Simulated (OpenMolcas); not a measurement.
**H2S (hydrogen sulfide), step by step**

Aim: a single-point energy (UHF/pcseg-0), then the energy (CASSCF(2,2)/pcseg-0), then a single-point energy (CASPT2(2,2)/pcseg-0), then the energy (SC-NEVPT2(2,2)/pcseg-0), then a single-point energy (MRCI(2,2)/pcseg-0) of H2S (hydrogen sulfide). 

Program for the calculation: OpenMolcas 26.06.

**What is known from experiment.**

For the gas, Raman spectroscopy puts the symmetric stretch ν₁ at 2602 cm⁻¹ at room temperature, in a natural fluid inclusion that also holds CH₄, CO₂ and N₂ [3]. Infrared absorption of H₂S diluted in SF₆ has its characteristic peak at 2625 cm⁻¹ [2]. The first is assigned to ν₁ but lies roughly 10 cm⁻¹ below the value of the isolated molecule, as expected for a dense gas mixture. The second is a maximum within the rotational structure, not a band origin, and does not separate the symmetric from the antisymmetric stretch.

In ice at 10 K, H₂S formed from SO₂ and H atoms absorbs at 2559 cm⁻¹ [1]. A small band at 1860 cm⁻¹ in the deuterium experiment is assigned to the D–S stretch of solid D₂S [1]. Both belong to molecules with neighbours, which lower the stretching frequency, so the gas values suit a free-molecule calculation better. Harmonic S–H frequencies should be expected roughly 4% above the measured fundamentals.

Photofragment excitation of jet-cooled H₂S in argon gives a single rovibronic line, 0₀₀–1₁₀ (upper–lower), at 71877.7 cm⁻¹, and a feature dominated by 1₁₀–0₀₀ at 71916.5 cm⁻¹ [4]. The rotationless band origin lies between them. These lines test energy differences between specific levels, not a vertical excitation energy.

Sources

[1] "Chemical pathways of SO2 with hydrogen atoms on interstellar ice analogues" (2024, arXiv:2411.09129)
[2] "Electrochemical and Infrared Absorption Spectroscopy Detection of SF6 Decomposition Products" (2017, doi:10.3390/s17112627)
[3] "Phase transitions in natural C-O-H-N-S fluid inclusions - implications for gas mixtures and the behavior of solid H2S at low temperatures" (2021, doi:10.1038/s41467-021-27269-6)
[4] "Rotational and nuclear-spin level dependent photodissociation dynamics of H2S" (2021, doi:10.1038/s41467-021-24782-6)

This is context; the session makes no direct comparison.

### Step 1. The structure to begin with

H2S: 3 atoms, total charge 0, spin state singlet. As SMILES, `S`. The S1–H2 distance was set to 2.347 Å, away from the relaxed value. At this shape a bond of the SMILES string is far longer than usual.

Bond lengths: S1–H3 1.341 Å. A long bond or contact: S1–H2 2.347 Å.

### Step 2. The energy at UHF/pcseg-0 (run 1)

step1.input

```
&GATEWAY
  BasLib=$CurrDir
  Coord
  3
  bohr
  S      1.49988885    -2.34203018     0.57641749
  H      0.18500419     1.88537975     0.30689152
  H     -0.55783392    -3.16689564    -0.65228244
  Basis=pcseg-0
  Group=NoSym

&SEWARD

&SCF
  UHF
  Scramble=0.25
  PrOrbitals=1 1
```

The basis set pcseg-0 is read from a file made from the Basis Set Exchange's data (not shown).

Started as:

```sh
$ export MOLCAS_MEM=1860
$ pymolcas step1.input > step1.log
```

Log (excerpt; [...] marks lines left out):

```text
--- Start Module: gateway ---
[...]
--- Stop Module: gateway /rc=_RC_ALL_IS_WELL_ ---
--- Start Module: seward ---
[...]
      Basis functions           17
--- Stop Module: seward /rc=_RC_ALL_IS_WELL_ ---
[...]
--- Start Module: scf ---
[...]
       Convergence after  29 Iterations
[...]
::    Total SCF energy                               -398.0768091189
[...]
      Total spin, S                                     0.5309335596
[...]
      Total electronic charge=   18.000000
      Total            charge=   -0.000000
[...]
      Dipole Moment (debye):
      Origin of the operator (angstrom)=    0.7408   -1.1860    0.2815
                   X= -1.3164E+00               Y= -3.6734E-01               Z= -7.6865E-01           Total=  1.5680E+00
      Quadrupole Moment (debye*angstrom):
[...]
--- Stop Module: scf /rc=_RC_ALL_IS_WELL_ ---
[...]
```

Wall time 3.6 s (1 thread of Intel Xeon Platinum 8175M at 2.50GHz (Skylake/Cascade Lake), shared host); peak memory 0.37 GiB.

### Step 3. A single-point energy at CASSCF(2,2)/pcseg-0 (run 2)

step2.inp

```
&GATEWAY
  BasLib=$CurrDir
  Coord
  3
  bohr
  S      1.49988885    -2.34203018     0.57641749
  H      0.18500419     1.88537975     0.30689152
  H     -0.55783392    -3.16689564    -0.65228244
  Basis=pcseg-0
  Group=NoSym

&SEWARD

&RASSCF
  FileOrb=$CurrDir/step1.UnaOrb
  Spin=1
  Nactel=2 0 0
  Inactive=8
  Ras2=2
  OrbListing=Nothing
  OrbAppear=Compact
```

The basis set pcseg-0 is read from a file made from the Basis Set Exchange's data (not shown).

Started as:

```sh
$ export MOLCAS_MEM=1860
$ pymolcas step2.inp > step2.log
```

Log (excerpt; [...] marks lines left out):

```text
--- Start Module: gateway ---
[...]
--- Stop Module: gateway /rc=_RC_ALL_IS_WELL_ ---
--- Start Module: seward ---
[...]
      Basis functions           17
--- Stop Module: seward /rc=_RC_ALL_IS_WELL_ ---
[...]
--- Start Module: rasscf ---
[...]
      Number of active orbitals                  2
[...]
      Spin quantum number                      0.0
[...]
      Active orbitals                            2
[...]
      Number of CSFs                             3
[...]
      Number of root(s) required                 1
[...]
      Convergence after 11 iterations
[...]
      printout of CI-coefficients larger than  0.05 for root  1
      energy=    -398.096730
      conf/sym  11     Coeff  Weight
             1  20  -0.91580 0.83869
             3  02   0.40164 0.16131
      Natural orbitals and occupation numbers for root  1
      sym 1:   1.677378   0.322622
      ************************************************************************************************************************
      *                                                    Final results                                                     *
[...]
::    RASSCF root number  1 Total energy:   -398.09672964
[...]
      Total electronic charge=   18.000000
      Total            charge=   -0.000000
[...]
      Dipole Moment (debye):
      Origin of the operator (angstrom)=    0.7408   -1.1860    0.2815
                   X= -1.3418E+00               Y= -3.0011E-01               Z= -7.7541E-01           Total=  1.5785E+00
      Quadrupole Moment (debye*angstrom):
[...]
--- Stop Module: rasscf /rc=_RC_ALL_IS_WELL_ ---
[...]
```

Wall time 3.3 s (1 thread of Intel Xeon Platinum 8175M at 2.50GHz (Skylake/Cascade Lake), shared host); peak memory 0.37 GiB.

### Step 4. The energy at CASPT2(2,2)/pcseg-0 (run 3)

step3.inp

```
* H2S CASPT2

&GATEWAY
 BasLib=$CurrDir
 Coord
 3
 bohr
 S      1.49988885    -2.34203018     0.57641749
 H      0.18500419     1.88537975     0.30689152
 H     -0.55783392    -3.16689564    -0.65228244
 Basis=pcseg-0
 Group=NoSym

&SEWARD

&RASSCF
 FileOrb=$CurrDir/step2.RasOrb
 Spin=1
 Nactel=2 0 0
 Inactive=8
 Ras2=2
 OrbListing=Nothing
 OrbAppear=Compact

&CASPT2
 Imaginary=0.1
 Frozen=5
```

The basis set pcseg-0 is read from a file made from the Basis Set Exchange's data (not shown).

Started as:

```sh
$ export MOLCAS_MEM=1860
$ pymolcas step3.inp > step3.log
```

Log (excerpt; [...] marks lines left out):

```text
--- Start Module: gateway ---
[...]
--- Stop Module: gateway /rc=_RC_ALL_IS_WELL_ ---
[...]
      Basis functions           17
[...]
--- Start Module: rasscf ---
[...]
      Number of active orbitals                  2
[...]
      Spin quantum number                      0.0
[...]
      Active orbitals                            2
[...]
      Number of CSFs                             3
[...]
      Number of root(s) required                 1
[...]
      Convergence after  4 iterations
[...]
      printout of CI-coefficients larger than  0.05 for root  1
      energy=    -398.096730
      conf/sym  11     Coeff  Weight
             1  20  -0.91580 0.83869
             3  02   0.40164 0.16131
      Natural orbitals and occupation numbers for root  1
      sym 1:   1.677378   0.322622
      ************************************************************************************************************************
      *                                                    Final results                                                     *
[...]
::    RASSCF root number  1 Total energy:   -398.09672964
[...]
      Total electronic charge=   18.000000
      Total            charge=   -0.000000
[...]
      Dipole Moment (debye):
      Origin of the operator (angstrom)=    0.7408   -1.1860    0.2815
                   X= -1.3418E+00               Y= -3.0011E-01               Z= -7.7541E-01           Total=  1.5785E+00
      Quadrupole Moment (debye*angstrom):
[...]
--- Stop Module: rasscf /rc=_RC_ALL_IS_WELL_ ---
--- Start Module: caspt2 ---
[...]
 ###    WARNING: User changed nr of frozen orbitals.                         ###
 ###############################################################################
[...]
      E2 (Variational):          -0.0440956131
      Total energy:            -398.1408252540
[...]
      Reference weight:           0.98172
[...]
::    CASPT2 Root  1     Total energy:   -398.14082525
[...]
--- Stop Module: caspt2 /rc=_RC_ALL_IS_WELL_ ---
[...]
```

Run time: 2.9 s. Hardware: 1 thread of Intel Xeon Platinum 8175M at 2.50GHz (Skylake/Cascade Lake), shared host; peak memory 0.37 GiB.

### Step 5. A single-point energy at SC-NEVPT2(2,2)/pcseg-0 (run 4)

step4.inp

```
&GATEWAY
BASLIB=$CurrDir
COORD
3
bohr
S      1.49988885    -2.34203018     0.57641749
H      0.18500419     1.88537975     0.30689152
H     -0.55783392    -3.16689564    -0.65228244
BASIS=pcseg-0
GROUP=NoSym
&SEWARD
&RASSCF
FILEORB=$CurrDir/step2.RasOrb
SPIN=1
NACTEL=2 0 0
INACTIVE=8
RAS2=2
ORBLISTING=Nothing
ORBAPPEAR=Compact
&CASPT2
SC-NEVPT2
FROZEN=5
```

The basis set pcseg-0 is read from a file made from the Basis Set Exchange's data (not shown).

Started as:

```sh
$ export MOLCAS_MEM=1860
$ pymolcas step4.inp > step4.log
```

Log (excerpt; [...] marks lines left out):

```text
--- Start Module: gateway ---
[...]
--- Stop Module: gateway /rc=_RC_ALL_IS_WELL_ ---
[...]
      Basis functions           17
[...]
--- Start Module: rasscf ---
[...]
      Number of active orbitals                  2
[...]
      Spin quantum number                      0.0
[...]
      Active orbitals                            2
[...]
      Number of CSFs                             3
[...]
      Number of root(s) required                 1
[...]
      Convergence after  4 iterations
[...]
      printout of CI-coefficients larger than  0.05 for root  1
      energy=    -398.096730
      conf/sym  11     Coeff  Weight
             1  20  -0.91580 0.83869
             3  02   0.40164 0.16131
      Natural orbitals and occupation numbers for root  1
      sym 1:   1.677378   0.322622
      ************************************************************************************************************************
      *                                                    Final results                                                     *
[...]
::    RASSCF root number  1 Total energy:   -398.09672964
[...]
      Total electronic charge=   18.000000
      Total            charge=   -0.000000
[...]
      Dipole Moment (debye):
      Origin of the operator (angstrom)=    0.7408   -1.1860    0.2815
                   X= -1.3418E+00               Y= -3.0011E-01               Z= -7.7541E-01           Total=  1.5785E+00
      Quadrupole Moment (debye*angstrom):
[...]
--- Stop Module: rasscf /rc=_RC_ALL_IS_WELL_ ---
--- Start Module: caspt2 ---
[...]
 ###    WARNING: User changed nr of frozen orbitals.                         ###
 ###############################################################################
[...]
      E2 (Variational):          -0.0438305476
[...]
      E2 (Variational):          -0.0438121709
      Total energy:            -398.1405418118
[...]
      Reference weight:           0.98194
[...]
::    SC-NEVPT2 Root  1     Total energy:   -398.14054181
[...]
--- Stop Module: caspt2 /rc=_RC_ALL_IS_WELL_ ---
[...]
```

Wall time 2.8 s (1 thread of Intel Xeon Platinum 8175M at 2.50GHz (Skylake/Cascade Lake), shared host); peak memory 0.37 GiB.

### Step 6. A single-point energy at MRCI(2,2)/pcseg-0 (run 5)

step5.input

```
&GATEWAY
 BasLib=$CurrDir
 Coord
 3
 bohr
 S      1.49988885    -2.34203018     0.57641749
 H      0.18500419     1.88537975     0.30689152
 H     -0.55783392    -3.16689564    -0.65228244
 Basis=pcseg-0
 Group=NoSym

&SEWARD

&RASSCF
 FileOrb=$CurrDir/step2.RasOrb
 Spin=1
 Nactel=2 0 0
 Inactive=8
 Ras2=2
 OrbListing=Nothing
 OrbAppear=Compact

&MOTRA
 LumOrb
 Frozen=5

&GUGA
 Electrons=8
 Spin=1
 Inactive=3
 Active=2
 CIAll=1

&MRCI
 SDCI
```

The basis set pcseg-0 is read from a file made from the Basis Set Exchange's data (not shown).

Started as:

```sh
$ export MOLCAS_MEM=1860
$ pymolcas step5.input > step5.log
```

Log (excerpt; [...] marks lines left out):

```text
--- Start Module: gateway ---
[...]
--- Stop Module: gateway /rc=_RC_ALL_IS_WELL_ ---
[...]
      Basis functions           17
[...]
      Number of active orbitals                  2
[...]
      Spin quantum number                      0.0
[...]
      Active orbitals                            2
[...]
      Number of CSFs                             3
[...]
      Number of root(s) required                 1
[...]
      Convergence after  4 iterations
[...]
      printout of CI-coefficients larger than  0.05 for root  1
      energy=    -398.096730
      conf/sym  11     Coeff  Weight
             1  20  -0.91580 0.83869
             3  02   0.40164 0.16131
      Natural orbitals and occupation numbers for root  1
      sym 1:   1.677378   0.322622
      ************************************************************************************************************************
      *                                                    Final results                                                     *
[...]
::    RASSCF root number  1 Total energy:   -398.09672964
[...]
      Dipole Moment (debye):
      Origin of the operator (angstrom)=    0.7408   -1.1860    0.2815
                   X= -1.3418E+00               Y= -3.0011E-01               Z= -7.7541E-01           Total=  1.5785E+00
      Quadrupole Moment (debye*angstrom):
[...]
      *** WARNING: Default frozen orbitals is overwritten by user input.
      *** Default values:   5
[...]
--- Start Module: guga ---
[...]
--- Stop Module: guga /rc=_RC_ALL_IS_WELL_ ---
--- Start Module: mrci ---
[...]
       (But an ACPF correction will be computed)
       USE THE DEFAULT ACPF G-VALUE GFAC=  0.25000000000000000
[...]
                      CI ENERGY:  -398.15039875
[...]
                ACPF CORRECTION:    -0.00118746
[...]
      Total electronic charge=   18.000000
      Total            charge=   -0.000000
[...]
     ACPF CORRECTION:     -0.00118746
[...]
  CI State   1     Total energy:   -398.15039875     QDav:     -0.00159505     QACPF:     -0.00118746
[...]
--- Stop Module: mrci /rc=_RC_ALL_IS_WELL_ ---
[...]
```

Wall time 3.3 s (1 thread of Intel Xeon Platinum 8175M at 2.50GHz (Skylake/Cascade Lake), shared host); peak memory 0.37 GiB.

### Step 7. Results

```
                                                     quantity          value
                             run 1, UHF/pcseg-0: total energy  -398.07681 Eh
                            run 1, UHF/pcseg-0: dipole moment         1.57 D
                              run 1, UHF/pcseg-0: HOMO energy      -10.37 eV
                              run 1, UHF/pcseg-0: LUMO energy        0.56 eV
                            run 1, UHF/pcseg-0: HOMO–LUMO gap       10.93 eV
                                     run 1, UHF/pcseg-0: ⟨S²⟩          0.813
                     run 2, CASSCF(2,2)/pcseg-0: total energy  -398.09673 Eh
   run 2, CASSCF(2,2)/pcseg-0: dipole moment (CASSCF density)         1.58 D
                     run 3, CASPT2(2,2)/pcseg-0: total energy  -398.14083 Eh
   run 3, CASPT2(2,2)/pcseg-0: dipole moment (CASSCF density)         1.58 D
                  run 4, SC-NEVPT2(2,2)/pcseg-0: total energy  -398.14054 Eh
run 4, SC-NEVPT2(2,2)/pcseg-0: dipole moment (CASSCF density)         1.58 D
                       run 5, MRCI(2,2)/pcseg-0: total energy  -398.15040 Eh
     run 5, MRCI(2,2)/pcseg-0: dipole moment (CASSCF density)         1.58 D
```

In words: ⟨S²⟩ (run 1, UHF/pcseg-0) is 0.81 where a pure singlet has 0.00: the reference is spin-contaminated. Mulliken charges (run 4, SC-NEVPT2(2,2)/pcseg-0) of the CASSCF density run from -0.14 on S1 to +0.14 on H3; they depend strongly on the basis.
